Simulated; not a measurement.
## Computed properties of ZnCu₂SnS₄

ZnCu$_{2}$SnS$_{4}$:
```
ZnCu2SnS4
1.0
   -2.68674     2.68674     5.37696
    2.68674    -2.68674     5.37696
    2.68674     2.68674    -5.37696
Cu Zn Sn S
2 1 1 4
Cartesian
  0.00000   0.00000   0.00000
  0.00000   2.68674   2.68848
  2.68674   0.00000   2.68848
  0.00000   0.00000   5.37696
  1.44314  -1.39481   6.77420
  1.29194   1.24361  -1.39723
  1.24361   4.08155   1.39723
  1.39481   1.44314   3.97973
```

Space group I-4 (No. 82); conventional cell a = b = 5.373 Å, c = 10.754 Å, α = β = γ = 90.00°.

Method: the unnamed program at the PBEsol level (PAW). Structure relaxed to zero pressure with the same functional. Other levels are named where they apply.

Cell and energy:

```
Item                                                          Result
-----------------------------------------------------  -------------
Volume per atom                                             19.41 Å³
Density                                                   4.70 g/cm³
Formation energy from the elements (no fitted shifts)  -0.48 eV/atom
```

Electronic structure:

```
Item                                                                              Value
--------------------------------------------  -----------------------------------------
Band gap                                                               0.11 eV (direct)
Valence-band maximum                                                               at Γ
Conduction-band minimum                                                            at Γ
Electron effective mass                       0.028, 0.037, 0.037 mₑ (principal values)
Hole effective mass                             0.029, 0.73, 0.73 mₑ (principal values)
Hole effective mass with spin–orbit coupling    0.032, 0.32, 0.32 mₑ (principal values)
HSE06 gap on the PBEsol cell                                                    1.26 eV
Gap with spin–orbit coupling                                                    0.10 eV
```

Mechanics:

```
Item                                                                                                                   Result
--------------------------------------------  -------------------------------------------------------------------------------
Bulk modulus (Birch–Murnaghan fit)                                                                                   79.9 GPa
Pressure derivative B′                                                                                                    4.8
Elastic constants (relaxed ions, GPa)         C11 = 105, C12 = 67.3, C13 = 67.5, C33 = 106, C44 = 44.4, C66 = 43.4, C16 = 0.3
Mechanical stability                                                                   stable (all eigenvalues of C positive)
Hill bulk and shear moduli                                                                                  80.1 and 31.4 GPa
Young's modulus                                                                                                      83.3 GPa
Poisson's ratio                                                                                                          0.33
Debye temperature from the elastic constants                                                                            321 K
```

Phonons:

```
Property                                                            Result
--------------------------------------------------  ----------------------
Highest zone-centre frequency (without LO–TO term)                339 cm⁻¹
Zone-centre stability                               no imaginary mode at Γ
```

Measured values beside these (the calculation is for a static lattice, so differences also hold thermal and zero-point effects unless the basis says static lattice):

```tsv
quantity	measured	PBEsol	basis and source
c (Å)	10.871	10.754	temperature not stated; as given in S. Poyyapakkam Ramkumar, Y. Gillet, A. Miglio et al., Physical review. B. (2016), arXiv:1610.05678
```

Symmetry was held in the PBEsol relaxation. The run is not spin-polarised. The references are the lowest solids computed at this level, not always the standard phases. Scalar-relativistic: spin–orbit coupling is off unless named, which matters more the heavier the elements.

Potentials: the later of the program's two PAW sets.
